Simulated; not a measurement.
**The boron atom (doublet): density functionals in def2-TZVP**

Aim: run the boron atom (doublet) with a set of functionals in one basis and compare levels, spin and time.

Program: an electronic-structure code, Gaussian basis. Level of theory: def2-TZVP, all electrons in the functionals, frozen cores in the correlation of double hybrids and RPA. These are calculated values, not measurements.

Plan: SPW92, PBE, BLYP, revPBE, r2SCAN, B97M-V, PBE0, B3LYP, r2SCANh, r2SCAN0, BHLYP, CAM-B3LYP, wB97X-V, wB97M-V, HSE06, B2PLYP, PBE-QIDH, RPA-PBE.

## Step 1: The atom

A free atom, in its lowest state of this spin that the program finds.

1 atom, charge 0, spin multiplicity 2.

No dispersion term is added; B97M-V, wB97X-V, wB97M-V hold VV10 nonlocal correlation. B3LYP takes the VWN-RPA correlation. HSE06 is the plane-wave form.

## Step 2: SPW92 (unrestricted)

in.yaml

```yaml
crystal:
  periodic: [false, false, false]
  atoms:
    - {symbol: B, position_ang: [0.000000, 0.000000, 0.000000]}
basis:
  gaussian: {orbitals: def2-TZVP}
magnetization: {spin_polarized: true, initial_magnetization: 1}
hamiltonian: {xc: {name: SPW92}}
```

The run is started by

```sh
$ dft run in.yaml --threads 1 --pin off --events-out ev --progress --plain --max-ram 2393MiB
```

Output:

```text
Functional definition: SPW92
  name "SPW92"
  cite "Dirac, Proc. Camb. Phil. Soc. 26, 376 (1930) doi:10.1017/S0305004100016108"
  cite "Slater, Phys. Rev. 81, 385 (1951) doi:10.1103/PhysRev.81.385"
  cite "Perdew & Wang, Phys. Rev. B 45, 13244 (1992) doi:10.1103/PhysRevB.45.13244"
  exchange = slater_x
  correlation = pw_c
169 factors; their error is unknown
mean field evaluation 1: about -662.5854 eV, gradient 3.1e0 eV
mean field evaluation 2: about -662.6494 eV, gradient 1.6e0 eV
mean field evaluation 4: about -662.6726 eV, gradient 1.4e-2 eV
mean field evaluation 8: about -662.6707 eV, gradient 4.7e-4 eV
mean field evaluation 16: about -662.6707 eV, gradient 8.4e-4 eV
mean field -662.67068071 eV, -24.3526983418 hartree, gradient 1.8e-5 eV, S^2 0.751691; 1 other end points of the search recorded, 0 dependent functions left out
reference -662.67070398 eV, -24.3526991970 hartree; 3, 2 occupied and 28, 29 virtual orbitals, 169 factors
Total energy: -662.67070398 eV, -24.3526991970 hartree
```

Run time: 0.15 s. Hardware: 1 thread of Arm Neoverse V2, shared host.

From the report: ⟨S²⟩ of the determinant 0.752 (pure doublet: 0.75).

## Step 3: PBE (unrestricted)

Edit in.yaml of step 2 so:

```diff
@@ -7,2 +7,3 @@
 magnetization: {spin_polarized: true, initial_magnetization: 1}
-hamiltonian: {xc: {name: SPW92}}
+hamiltonian: {xc: {name: PBE}}
+output: {orbitals: {seedname: orbitals}}
```

Same command.

Output:

```text
Functional definition: PBE
  name "PBE"
  cite "Perdew, Burke & Ernzerhof, Phys. Rev. Lett. 77, 3865 (1996) doi:10.1103/PhysRevLett.77.3865"
  parent pbe
  parameter kappa = 0.804
  parameter beta = 0.06672455060314922
  exchange = pbe_x(kappa = kappa, mu = beta*pi^2/3)
  correlation = pbe_c(beta = beta)
169 factors; their error is unknown
mean field evaluation 1: about -669.5615 eV, gradient 3.5e0 eV
mean field evaluation 2: about -669.6516 eV, gradient 1.6e0 eV
mean field evaluation 4: about -669.6764 eV, gradient 1.8e-2 eV
mean field evaluation 8: about -669.6744 eV, gradient 5.2e-4 eV
mean field evaluation 16: about -669.6744 eV, gradient 6.8e-4 eV
mean field -669.67443741 eV, -24.6100816532 hartree, gradient 2.0e-5 eV, S^2 0.753232; 1 other end points of the search recorded, 0 dependent functions left out
reference -669.67446552 eV, -24.6100826861 hartree; 3, 2 occupied and 28, 29 virtual orbitals, 169 factors
Total energy: -669.67446552 eV, -24.6100826861 hartree
```

Wall time 0.24 s (1 thread of Arm Neoverse V2, shared host).

From the report: ⟨S²⟩ of the determinant 0.753 (pure doublet: 0.75).

## Step 4: BLYP (unrestricted)

Edit in.yaml of step 3 so:

```diff
@@ -7,3 +7,2 @@
 magnetization: {spin_polarized: true, initial_magnetization: 1}
-hamiltonian: {xc: {name: PBE}}
-output: {orbitals: {seedname: orbitals}}
+hamiltonian: {xc: {name: BLYP}}
```

The command is unchanged.

Output:

```text
Functional definition: BLYP
  name "BLYP"
  cite "Becke, Phys. Rev. A 38, 3098 (1988) doi:10.1103/PhysRevA.38.3098"
  cite "Lee, Yang & Parr, Phys. Rev. B 37, 785 (1988) doi:10.1103/PhysRevB.37.785"
  parameter beta = 0.0042
  parameter a = 0.04918
  parameter b = 0.132
  parameter c = 0.2533
  parameter d = 0.349
  exchange = b88_x(beta = beta)
  correlation = lyp_c(a = a, b = b, c = c, d = d)
169 factors; their error is unknown
mean field evaluation 1: about -670.6797 eV, gradient 3.7e0 eV
mean field evaluation 2: about -670.7674 eV, gradient 2.0e0 eV
mean field evaluation 4: about -670.8029 eV, gradient 1.5e-2 eV
mean field evaluation 8: about -670.8007 eV, gradient 1.3e-4 eV
mean field evaluation 16: about -670.8007 eV, gradient 7.5e-4 eV
mean field -670.80074717 eV, -24.6514727734 hartree, gradient 1.2e-5 eV, S^2 0.752982; 2 other end points of the search recorded, 0 dependent functions left out
reference -670.80094731 eV, -24.6514801284 hartree; 3, 2 occupied and 28, 29 virtual orbitals, 169 factors
Total energy: -670.80094731 eV, -24.6514801284 hartree
```

It took 0.3 s on 1 thread of Arm Neoverse V2, shared host.

From the report: ⟨S²⟩ of the determinant 0.753 (pure doublet: 0.75).

## Step 5: revPBE (unrestricted)

Edit in.yaml of step 4 so:

```diff
@@ -7,2 +7,2 @@
 magnetization: {spin_polarized: true, initial_magnetization: 1}
-hamiltonian: {xc: {name: BLYP}}
+hamiltonian: {xc: {name: revPBE}}
```

Launched as before.

Output:

```text
Functional definition: revPBE
  name "revPBE"
  cite "Zhang & Yang, Phys. Rev. Lett. 80, 890 (1998) doi:10.1103/PhysRevLett.80.890"
  cite "Perdew, Burke & Ernzerhof, Phys. Rev. Lett. 77, 3865 (1996) doi:10.1103/PhysRevLett.77.3865"
  parameter kappa = 1.245
  parameter beta = 0.06672455060314922
  exchange = pbe_x(kappa = kappa, mu = beta*pi^2/3)
  correlation = pbe_c(beta = beta)
169 factors; their error is unknown
mean field evaluation 1: about -670.7275 eV, gradient 3.4e0 eV
mean field evaluation 2: about -670.8180 eV, gradient 1.5e0 eV
mean field evaluation 4: about -670.8404 eV, gradient 1.7e-2 eV
mean field evaluation 8: about -670.8382 eV, gradient 5.6e-4 eV
mean field evaluation 16: about -670.8382 eV, gradient 2.7e-5 eV
mean field -670.83824260 eV, -24.6528507051 hartree, gradient 2.7e-5 eV, S^2 0.753634; 1 other end points of the search recorded, 0 dependent functions left out
reference -670.83827790 eV, -24.6528520022 hartree; 3, 2 occupied and 28, 29 virtual orbitals, 169 factors
Total energy: -670.83827790 eV, -24.6528520022 hartree
```

It took 0.24 s on 1 thread of Arm Neoverse V2, shared host.

From the report: ⟨S²⟩ of the determinant 0.754 (pure doublet: 0.75).

## Step 6: r2SCAN (unrestricted)

Edit in.yaml of step 5 so:

```diff
@@ -7,2 +7,2 @@
 magnetization: {spin_polarized: true, initial_magnetization: 1}
-hamiltonian: {xc: {name: revPBE}}
+hamiltonian: {xc: {name: r2SCAN}}
```

Launched as before.

Output:

```text
Functional definition: r2SCAN
  name "r2SCAN"
  cite "Furness, Kaplan, Ning, Perdew & Sun, J. Phys. Chem. Lett. 11, 8208 (2020) doi:10.1021/acs.jpclett.0c02405"
  cite "Furness, Kaplan, Ning, Perdew & Sun, J. Phys. Chem. Lett. 11, 9248 (2020) doi:10.1021/acs.jpclett.0c03077"
  parent r2scan
  parameter k0 = 0.174
  parameter k1 = 0.065
  parameter a1 = 4.9479
  exchange = r2scan_x(k0 = k0, k1 = k1, a1 = a1)
  correlation = r2scan_c
169 factors; their error is unknown
mean field evaluation 1: about -670.2989 eV, gradient 3.6e0 eV
mean field evaluation 2: about -670.3946 eV, gradient 9.0e-1 eV
mean field evaluation 4: about -670.4019 eV, gradient 1.6e-2 eV
mean field evaluation 8: about -670.4000 eV, gradient 1.4e-3 eV
mean field evaluation 16: about -670.4093 eV, gradient 6.4e-4 eV
mean field evaluation 32: about -670.3540 eV, gradient 6.2e-1 eV
mean field -670.40002475 eV, -24.6367464959 hartree, gradient 2.5e-5 eV, S^2 0.757362; 4 other end points of the search recorded, 0 dependent functions left out
reference -670.40003761 eV, -24.6367469688 hartree; 3, 2 occupied and 28, 29 virtual orbitals, 169 factors
Total energy: -670.40003761 eV, -24.6367469688 hartree
```

Wall time 0.84 s (1 thread of Arm Neoverse V2, shared host).

From the report: ⟨S²⟩ of the determinant 0.757 (pure doublet: 0.75).

## Step 7: B97M-V (unrestricted)

Edit in.yaml of step 6 so:

```diff
@@ -7,2 +7,2 @@
 magnetization: {spin_polarized: true, initial_magnetization: 1}
-hamiltonian: {xc: {name: r2SCAN}}
+hamiltonian: {xc: {name: B97M-V}}
```

The command is unchanged.

Output:

```text
Functional definition: B97M-V
  name "B97M-V"
  cite "Mardirossian & Head-Gordon, J. Chem. Phys. 142, 074111 (2015) doi:10.1063/1.4907719"
  cite "Becke, J. Chem. Phys. 107, 8554 (1997) doi:10.1063/1.475007"
  cite "Vydrov & Van Voorhis, J. Chem. Phys. 133, 244103 (2010) doi:10.1063/1.3521275"
  # Of w^i u^j: cxij and so on, Table III.
  parameter cx00 = 1.000
  parameter cx01 = 1.308
  parameter cx02 = 1.901
  parameter cx10 = 0.416
  parameter cx11 = 3.070
  parameter css00 = 1.000
  parameter css02 = -1.855
  parameter css10 = -5.668
  parameter css32 = -20.497
  parameter css42 = -20.364
  parameter cos00 = 1.000
  parameter cos01 = 1.573
  parameter cos03 = -6.298
  parameter cos10 = 2.535
  parameter cos32 = -6.427
  parameter b = 6.0
  parameter c = 0.01
  gx(w, u) = cx00 + cx01*u + cx02*u^2 + (cx10 + cx11*u)*w
  gss(w, u) = css00 + css02*u^2 + css10*w + (css32*w^3 + css42*w^4)*u^2
  gos(w, u) = cos00 + cos01*u + cos03*u^3 + cos10*w + cos32*w^3*u^2
  exchange = spin_sum(e_x_unif_s*gx(b97_w, b97_u_x))
  correlation = spin_sum(e_c_pw_mod_same_spin*gss(b97_w, b97_u_same))
      + integral(e_c_pw_mod_opposite_spin*gos(b97_w_opposite, b97_u_opposite)) + vv10(b, c)
169 factors; their error is unknown
mean field evaluation 1: about -671.1669 eV, gradient 3.1e0 eV
mean field evaluation 2: about -671.2334 eV, gradient 9.6e-1 eV
mean field evaluation 4: about -671.2431 eV, gradient 1.9e-2 eV
mean field evaluation 8: about -671.2407 eV, gradient 7.4e-4 eV
mean field evaluation 16: about -671.2407 eV, gradient 7.1e-5 eV
mean field evaluation 32: about -671.2407 eV, gradient 1.5e-5 eV
mean field -671.24070027 eV, -24.6676407515 hartree, gradient 7.1e-6 eV, S^2 0.752236; 2 other end points of the search recorded, 0 dependent functions left out
reference -671.24074140 eV, -24.6676422630 hartree; 3, 2 occupied and 28, 29 virtual orbitals, 169 factors
Total energy: -671.24074140 eV, -24.6676422630 hartree
```

Run time: 1 s. Hardware: 1 thread of Arm Neoverse V2, shared host.

From the report: ⟨S²⟩ of the determinant 0.752 (pure doublet: 0.75).

## Step 8: PBE0 (unrestricted)

Edit in.yaml of step 7 so:

```diff
@@ -7,2 +7,3 @@
 magnetization: {spin_polarized: true, initial_magnetization: 1}
-hamiltonian: {xc: {name: B97M-V}}
+hamiltonian: {xc: {name: PBE0}}
+output: {orbitals: {seedname: orbitals}}
```

The command is unchanged.

Output:

```text
Functional definition: PBE0
  name "PBE0"
  cite "Adamo & Barone, J. Chem. Phys. 110, 6158 (1999) doi:10.1063/1.478522"
  cite "Perdew, Burke & Ernzerhof, Phys. Rev. Lett. 77, 3865 (1996) doi:10.1103/PhysRevLett.77.3865"
  parent pbe
  parameter a = 0.25
  parameter kappa = 0.804
  parameter beta = 0.06672455060314922
  exchange = (1 - a)*pbe_x(kappa = kappa, mu = beta*pi^2/3) + a*exact_x
  correlation = pbe_c(beta = beta)
169 factors; their error is unknown
mean field evaluation 1: about -669.8241 eV, gradient 2.9e0 eV
mean field evaluation 2: about -669.8941 eV, gradient 6.5e-1 eV
mean field evaluation 4: about -669.8985 eV, gradient 9.7e-3 eV
mean field evaluation 8: about -669.8974 eV, gradient 7.1e-4 eV
mean field -669.89741280 eV, -24.6182758475 hartree, gradient 4.6e-6 eV, S^2 0.754175; 0 other end points of the search recorded, 0 dependent functions left out
reference -669.89743460 eV, -24.6182766488 hartree; 3, 2 occupied and 28, 29 virtual orbitals, 169 factors
Total energy: -669.89743460 eV, -24.6182766488 hartree
```

Run time: 0.18 s. Hardware: 1 thread of Arm Neoverse V2, shared host.

From the report: ⟨S²⟩ of the determinant 0.754 (pure doublet: 0.75).

## Step 9: B3LYP (unrestricted)

Edit in.yaml of step 8 so:

```diff
@@ -7,3 +7,2 @@
 magnetization: {spin_polarized: true, initial_magnetization: 1}
-hamiltonian: {xc: {name: PBE0}}
-output: {orbitals: {seedname: orbitals}}
+hamiltonian: {xc: {name: B3LYP}}
```

Same command.

Output:

```text
Functional definition: B3LYP
  name "B3LYP"
  cite "Stephens, Devlin, Chabalowski & Frisch, J. Phys. Chem. 98, 11623 (1994) doi:10.1021/j100096a001"
  cite "Becke, Phys. Rev. A 38, 3098 (1988) doi:10.1103/PhysRevA.38.3098"
  cite "Lee, Yang & Parr, Phys. Rev. B 37, 785 (1988) doi:10.1103/PhysRevB.37.785"
  cite "Vosko, Wilk & Nusair, Can. J. Phys. 58, 1200 (1980) doi:10.1139/p80-159"
  parameter a0 = 0.2
  parameter ax = 0.72
  parameter ac = 0.81
  exchange = (1 - a0 - ax)*slater_x + ax*b88_x + a0*exact_x
  correlation = (1 - ac)*vwn_rpa_c + ac*lyp_c
169 factors; their error is unknown
mean field evaluation 1: about -671.0644 eV, gradient 3.0e0 eV
mean field evaluation 2: about -671.1347 eV, gradient 8.2e-1 eV
mean field evaluation 4: about -671.1407 eV, gradient 9.8e-3 eV
mean field evaluation 8: about -671.1393 eV, gradient 5.3e-4 eV
mean field -671.13928650 eV, -24.6639138642 hartree, gradient 1.3e-5 eV, S^2 0.753484; 0 other end points of the search recorded, 0 dependent functions left out
reference -671.13943837 eV, -24.6639194455 hartree; 3, 2 occupied and 28, 29 virtual orbitals, 169 factors
Total energy: -671.13943837 eV, -24.6639194455 hartree
```

Run time: 0.18 s. Hardware: 1 thread of Arm Neoverse V2, shared host.

From the report: ⟨S²⟩ of the determinant 0.753 (pure doublet: 0.75).

## Step 10: r2SCANh (unrestricted)

Edit in.yaml of step 9 so:

```diff
@@ -7,2 +7,2 @@
 magnetization: {spin_polarized: true, initial_magnetization: 1}
-hamiltonian: {xc: {name: B3LYP}}
+hamiltonian: {xc: {name: r2SCANh}}
```

Same command.

Output:

```text
Functional definition: r2SCANh
  name "r2SCANh"
  cite "Bursch, Neugebauer, Ehlert & Grimme, J. Chem. Phys. 156, 134105 (2022) doi:10.1063/5.0086040"
  cite "Furness, Kaplan, Ning, Perdew & Sun, J. Phys. Chem. Lett. 11, 8208 (2020) doi:10.1021/acs.jpclett.0c02405"
  cite "Furness, Kaplan, Ning, Perdew & Sun, J. Phys. Chem. Lett. 11, 9248 (2020) doi:10.1021/acs.jpclett.0c03077"
  parent r2scan
  parameter a = 0.1
  parameter k0 = 0.174
  parameter k1 = 0.065
  parameter a1 = 4.9479
  exchange = (1 - a)*r2scan_x(k0 = k0, k1 = k1, a1 = a1) + a*exact_x
  correlation = r2scan_c
169 factors; their error is unknown
mean field evaluation 1: about -670.3263 eV, gradient 3.4e0 eV
mean field evaluation 2: about -670.4190 eV, gradient 7.7e-1 eV
mean field evaluation 4: about -670.4250 eV, gradient 1.7e-2 eV
mean field evaluation 8: about -670.4235 eV, gradient 1.2e-3 eV
mean field evaluation 16: about -670.0689 eV, gradient 2.4e0 eV
mean field -670.42347052 eV, -24.6376081123 hartree, gradient 2.5e-5 eV, S^2 0.757458; 1 other end points of the search recorded, 0 dependent functions left out
reference -670.42348225 eV, -24.6376085434 hartree; 3, 2 occupied and 28, 29 virtual orbitals, 169 factors
Total energy: -670.42348225 eV, -24.6376085434 hartree
```

Wall time 0.51 s (1 thread of Arm Neoverse V2, shared host).

From the report: ⟨S²⟩ of the determinant 0.757 (pure doublet: 0.75).

## Step 11: r2SCAN0 (unrestricted)

Edit in.yaml of step 10 so:

```diff
@@ -7,2 +7,2 @@
 magnetization: {spin_polarized: true, initial_magnetization: 1}
-hamiltonian: {xc: {name: r2SCANh}}
+hamiltonian: {xc: {name: r2SCAN0}}
```

Launched as before.

Output:

```text
Functional definition: r2SCAN0
  name "r2SCAN0"
  cite "Bursch, Neugebauer, Ehlert & Grimme, J. Chem. Phys. 156, 134105 (2022) doi:10.1063/5.0086040"
  cite "Furness, Kaplan, Ning, Perdew & Sun, J. Phys. Chem. Lett. 11, 8208 (2020) doi:10.1021/acs.jpclett.0c02405"
  cite "Furness, Kaplan, Ning, Perdew & Sun, J. Phys. Chem. Lett. 11, 9248 (2020) doi:10.1021/acs.jpclett.0c03077"
  parent r2scan
  parameter a = 0.25
  parameter k0 = 0.174
  parameter k1 = 0.065
  parameter a1 = 4.9479
  exchange = (1 - a)*r2scan_x(k0 = k0, k1 = k1, a1 = a1) + a*exact_x
  correlation = r2scan_c
169 factors; their error is unknown
mean field evaluation 1: about -670.3544 eV, gradient 3.3e0 eV
mean field evaluation 2: about -670.4530 eV, gradient 7.9e-1 eV
mean field evaluation 4: about -670.4607 eV, gradient 2.1e-2 eV
mean field evaluation 8: about -670.4596 eV, gradient 8.1e-4 eV
mean field evaluation 16: about -670.1303 eV, gradient 2.3e0 eV
mean field -670.45962294 eV, -24.6389366893 hartree, gradient 4.2e-5 eV, S^2 0.757606; 2 other end points of the search recorded, 0 dependent functions left out
reference -670.45963296 eV, -24.6389370575 hartree; 3, 2 occupied and 28, 29 virtual orbitals, 169 factors
Total energy: -670.45963296 eV, -24.6389370575 hartree
```

Wall time 0.57 s (1 thread of Arm Neoverse V2, shared host).

From the report: ⟨S²⟩ of the determinant 0.758 (pure doublet: 0.75).

## Step 12: BHLYP (unrestricted)

Edit in.yaml of step 11 so:

```diff
@@ -7,2 +7,2 @@
 magnetization: {spin_polarized: true, initial_magnetization: 1}
-hamiltonian: {xc: {name: r2SCAN0}}
+hamiltonian: {xc: {name: BHLYP}}
```

The command is unchanged.

Output:

```text
Functional definition: BHLYP
  name "BHLYP"
  cite "Becke, J. Chem. Phys. 98, 1372 (1993) doi:10.1063/1.464304"
  cite "Becke, Phys. Rev. A 38, 3098 (1988) doi:10.1103/PhysRevA.38.3098"
  cite "Lee, Yang & Parr, Phys. Rev. B 37, 785 (1988) doi:10.1103/PhysRevB.37.785"
  parameter a = 0.5
  exchange = (1 - a)*b88_x + a*exact_x
  correlation = lyp_c
209 factors; their error is unknown
mean field evaluation 1: about -670.7454 eV, gradient 3.0e0 eV
mean field evaluation 2: about -670.8523 eV, gradient 8.6e-1 eV
mean field evaluation 4: about -670.8636 eV, gradient 8.3e-2 eV
mean field evaluation 8: about -670.8637 eV, gradient 2.3e-4 eV
mean field -670.86374891 eV, -24.6537880448 hartree, gradient 2.3e-5 eV, S^2 0.754815; 0 other end points of the search recorded, 0 dependent functions left out
reference -670.86385277 eV, -24.6537918616 hartree; 3, 2 occupied and 28, 29 virtual orbitals, 209 factors
Total energy: -670.86385277 eV, -24.6537918616 hartree
```

Run time: 0.18 s. Hardware: 1 thread of Arm Neoverse V2, shared host.

From the report: ⟨S²⟩ of the determinant 0.755 (pure doublet: 0.75).

## Step 13: CAM-B3LYP (unrestricted)

Edit in.yaml of step 12 so:

```diff
@@ -7,2 +7,2 @@
 magnetization: {spin_polarized: true, initial_magnetization: 1}
-hamiltonian: {xc: {name: BHLYP}}
+hamiltonian: {xc: {name: CAM-B3LYP}}
```

Same command.

Output:

```text
Functional definition: CAM-B3LYP
  name "CAM-B3LYP"
  cite "Yanai, Tew & Handy, Chem. Phys. Lett. 393, 51 (2004) doi:10.1016/j.cplett.2004.06.011"
  cite "Iikura, Tsuneda, Yanai & Hirao, J. Chem. Phys. 115, 3540 (2001) doi:10.1063/1.1383587"
  cite "Becke, Phys. Rev. A 38, 3098 (1988) doi:10.1103/PhysRevA.38.3098"
  cite "Lee, Yang & Parr, Phys. Rev. B 37, 785 (1988) doi:10.1103/PhysRevB.37.785"
  cite "Vosko, Wilk & Nusair, Can. J. Phys. 58, 1200 (1980) doi:10.1139/p80-159"
  parameter alpha = 0.19
  parameter beta = 0.46
  parameter omega = 0.33/bohr
  parameter ac = 0.81
  # Exact exchange under (alpha + beta erf(omega r))/r, Becke's under what is left of 1/r.
  exchange = (1 - alpha - beta)*b88_x + beta*b88_x_sr(omega) + alpha*exact_x + beta*exact_x_lr(omega)
  correlation = (1 - ac)*vwn5_c + ac*lyp_c
169 factors; their error is unknown
51 factors; integrals over basis functions are off by at most 7.5e-5 eV
mean field evaluation 1: about -670.4216 eV, gradient 2.7e0 eV
mean field evaluation 2: about -670.4996 eV, gradient 7.3e-1 eV
mean field evaluation 4: about -670.5081 eV, gradient 1.4e-1 eV
mean field evaluation 8: about -670.5069 eV, gradient 1.1e-3 eV
mean field -670.50686158 eV, -24.6406726770 hartree, gradient 6.1e-5 eV, S^2 0.753613; 0 other end points of the search recorded, 0 dependent functions left out
reference -670.50693495 eV, -24.6406753737 hartree; 3, 2 occupied and 28, 29 virtual orbitals, 169 factors
Total energy: -670.50693495 eV, -24.6406753737 hartree
```

It took 0.24 s on 1 thread of Arm Neoverse V2, shared host.

From the report: ⟨S²⟩ of the determinant 0.754 (pure doublet: 0.75).

## Step 14: wB97X-V (unrestricted)

Edit in.yaml of step 13 so:

```diff
@@ -7,2 +7,2 @@
 magnetization: {spin_polarized: true, initial_magnetization: 1}
-hamiltonian: {xc: {name: CAM-B3LYP}}
+hamiltonian: {xc: {name: wB97X-V}}
```

Same command.

Output:

```text
Functional definition: wB97X-V
  name "wB97X-V"
  cite "Mardirossian & Head-Gordon, Phys. Chem. Chem. Phys. 16, 9904 (2014) doi:10.1039/C3CP54374A"
  cite "Becke, J. Chem. Phys. 107, 8554 (1997) doi:10.1063/1.475007"
  cite "Vydrov & Van Voorhis, J. Chem. Phys. 133, 244103 (2010) doi:10.1063/1.3521275"
  parameter omega = 0.3/bohr
  parameter cx = 0.167
  parameter cx1 = 0.603
  parameter cx2 = 1.194
  parameter css0 = 0.556
  parameter css1 = -0.257
  parameter cos0 = 1.219
  parameter cos1 = -1.850
  parameter b = 6.0
  parameter c = 0.01
  exchange = spin_sum(e_x_unif_sr(omega)*poly(b97_u_x, 1 - cx, cx1, cx2)) + cx*exact_x_sr(omega) + exact_x_lr(omega)
  correlation = spin_sum(e_c_pw_same_spin*poly(b97_u_same, css0, css1))
      + integral(e_c_pw_opposite_spin*poly(b97_u_opposite, cos0, cos1)) + vv10(b, c)
169 factors; their error is unknown
46 factors; integrals over basis functions are off by at most 7.4e-5 eV
mean field evaluation 1: about -670.7566 eV, gradient 2.6e0 eV
mean field evaluation 2: about -670.8481 eV, gradient 9.2e-1 eV
mean field evaluation 4: about -670.8646 eV, gradient 3.4e-2 eV
mean field evaluation 8: about -670.8634 eV, gradient 1.1e-3 eV
mean field -670.86338868 eV, -24.6537748066 hartree, gradient 2.1e-5 eV, S^2 0.753008; 0 other end points of the search recorded, 0 dependent functions left out
reference -670.86338880 eV, -24.6537748110 hartree; 3, 2 occupied and 28, 29 virtual orbitals, 169 factors
Total energy: -670.86338880 eV, -24.6537748110 hartree
```

Run time: 0.45 s. Hardware: 1 thread of Arm Neoverse V2, shared host.

From the report: ⟨S²⟩ of the determinant 0.753 (pure doublet: 0.75).

(Part 1 of 2 ends here.)
